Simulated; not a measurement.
In HSE06 (plane waves, PAW), KZnF3 in the cubic perovskite structure (Pm-3m) relaxes to a = 4.079 Å. K has 12 nearest neighbours from 2.88 Å (cuboctahedral); Zn has 6 nearest neighbours from 2.04 Å (octahedral).

The Kohn–Sham gap is 6.28 eV (indirect). The valence maximum lies at R and the conduction minimum at Γ.

The bulk modulus is 77.4 GPa. Bader charges are K +0.90, Zn +1.53, F -0.81 e.

Measured, for comparison: a (Å) 4.055 [room temperature; as given in R. M. Dubrovin, A. C. Garcia-Castro, N. V. Siverin et al., Physical review. B. (2021), arXiv:2110.13026] against 4.079. The calculation is for a static lattice.

The cell was relaxed with HSE06 under the symmetry of its start. The hybrid was solved on a coarse mesh, the path and, where they were found, the r²SCAN edge points; its band edges are the extreme levels among these.

Potentials: the later of the program's two PAW sets.
